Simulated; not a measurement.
**SiH₄ (triplet): trial inputs and their diagnosis at scale of all distances = 1.106**

2 inputs are run for SiH₄ (triplet) as typed; the log has to tell whether the result can be used and what must change.

Method: the settings change from run to run; program: unnamed code, Gaussian basis.

14 further runs of the same task are left out: 12 that didn't finish, 2 set aside as unsound or not needed.

## Step 1: What is computed

The geometry derives from a PBE0/def2-TZVP stationary point (not a proven minimum). All distances are scaled together.

5 atoms, charge 0, spin multiplicity 3.

Atoms are counted from 1 here; the program's logs count them from 0.

Bond lengths: Si1–H2 1.691 Å, Si1–H3 1.691 Å, Si1–H4 1.691 Å, Si1–H5 1.691 Å. Angles: H2–Si1–H3 90.0°, H2–Si1–H4 90.0°, H2–Si1–H5 180.0°, H3–Si1–H4 180.0°, H3–Si1–H5 90.0°, H4–Si1–H5 90.0°.

Geometry (Å):

```xyz
5

Si    0.0000    0.0000    0.0000
H    -0.0127    1.2001    1.1918
H    -0.0182   -1.1919    1.2000
H     0.0182    1.1919   -1.2000
H     0.0127   -1.2001   -1.1918
```

## Step 2: Attempt 1

The input, in.yaml:

```yaml
crystal:
  periodic: [false, false, false]
  atoms:
    - {symbol: Si, position_ang: [0.000000, 0.000000, 0.000000]}
    - {symbol: H, position_ang: [-0.012747, 1.200128, 1.191799]}
    - {symbol: H, position_ang: [-0.018246, -1.191861, 1.199996]}
    - {symbol: H, position_ang: [0.018246, 1.191861, -1.199996]}
    - {symbol: H, position_ang: [0.012747, -1.200128, -1.191799]}
basis:
  gaussian: {orbitals: def2-mTZVP}
magnetization: {spin_polarized: false, initial_magnetization: 2}
correlation: {method: fic_mrcisd_q, electrons: outside_noble_gas, active_space: {window: {electrons: 40, orbitals: 30}}}
```

Run with:

```bash
dft run in.yaml --threads 1 --pin off --events-out ev --progress --plain --max-ram 2393MiB
```

Log:

```text
Functional definition: HF
  name "HF"
  cite "Fock, Z. Phys. 61, 126 (1930) doi:10.1007/BF01340294"
  parent pbe
  exchange = exact_x
  correlation = 0
329 factors; integrals over basis functions are off by at most 5.6e-4 eV
mean field evaluation 1: about -7918.5106 eV, gradient 7.5e0 eV
mean field evaluation 2: about -7918.5115 eV, gradient 7.5e0 eV
mean field evaluation 4: about -7918.9137 eV, gradient 5.3e-1 eV
mean field evaluation 8: about -7918.9147 eV, gradient 1.2e-6 eV
mean field -7918.91469670 eV, -291.0147474705 hartree, gradient 5.8e-6 eV, S^2 2.000000; 0 other end points of the search recorded, 0 dependent functions left out
reference -7918.91469670 eV, -291.0147474705 hartree; 10, 8 occupied and 24, 26 virtual orbitals, 329 factors
Error: 40 electrons in 30 orbitals form no window around the highest filled level of the reference
```

Run time: 0.15 s. Hardware: 1 thread of Arm Neoverse V1, shared host.

**Diagnosis.** The run stopped with an error. The active window can't be built from these electrons and orbitals. To mend it, choose counts that fit the spin, the electrons and the basis.

## Step 3: Attempt 2

The input, in.yaml:

```yaml
crystal:
  periodic: [false, false, false]
  atoms:
    - {symbol: Si, position_ang: [0.000000, 0.000000, 0.000000]}
    - {symbol: H, position_ang: [-0.012747, 1.200128, 1.191799]}
    - {symbol: H, position_ang: [-0.018246, -1.191861, 1.199996]}
    - {symbol: H, position_ang: [0.018246, 1.191861, -1.199996]}
    - {symbol: H, position_ang: [0.012747, -1.200128, -1.191799]}
basis:
  gaussian: {orbitals: aug-cc-pVTZ}
magnetization: {spin_polarized: false, initial_magnetization: 2}
correlation: {method: ccsdtq, electrons: all}
```

The command is unchanged.

Log:

```text
Functional definition: HF
  name "HF"
  cite "Fock, Z. Phys. 61, 126 (1930) doi:10.1007/BF01340294"
  parent pbe
  exchange = exact_x
  correlation = 0
1717 factors; integrals over basis functions are off by at most 2.6e-7 eV
mean field evaluation 1: about -7919.0016 eV, gradient 7.6e0 eV
mean field evaluation 2: about -7919.0044 eV, gradient 7.6e0 eV
mean field evaluation 4: about -7919.4353 eV, gradient 6.3e-1 eV
mean field evaluation 8: about -7919.4372 eV, gradient 3.4e-5 eV
mean field evaluation 16: about -7918.1558 eV, gradient 6.5e0 eV
mean field evaluation 32: about -7919.4372 eV, gradient 2.7e-6 eV
mean field evaluation 64: about -7915.9524 eV, gradient 2.6e-2 eV
mean field evaluation 96: about -7915.9524 eV, gradient 1.9e-3 eV
mean field -7919.43722545 eV, -291.0339500479 hartree, gradient 2.7e-6 eV, S^2 2.000000; 7 other end points of the search recorded, 0 dependent functions left out
determinant -7919.43722545 eV, -291.0339500479 hartree, with singles and doubles -7926.65566059 eV, -291.2992226464 hartree
determinant -7917.11982477 eV, -290.9487871438 hartree, with singles and doubles -7924.52813054 eV, -291.2210373594 hartree
determinant -7915.95239758 eV, -290.9058849857 hartree, with singles and doubles -7923.51201280 eV, -291.1836957211 hartree
reference -7919.43722545 eV, -291.0339500479 hartree; 10, 8 occupied and 132, 134 virtual orbitals, 1717 factors
Error: with its amplitudes the run needs 3658.59 GiB of memory by its plan, which may be too low or too high, and 2.33 GiB are given
refused for memory
```

Wall time 21 s (1 thread of Arm Neoverse V1, shared host); peak memory 0.39 GiB.

Diagnosis: The run was refused for memory. The method is too large for the memory allowed. To mend it, freeze cores, shrink the basis or take a lower level.

## Step 4: How the runs ended

```csv
attempt,level,ended,cause,time
1,"MRCISD+Q(40,30)/def2-mTZVP",stopped by an error,the active window can't be built from these electrons and orbitals,0.15 s
2,CCSDTQ on ROHF/aug-cc-pVTZ,out of memory,the method is too large for the memory allowed,21 s
```

1 stopped by an error, 1 out of memory.
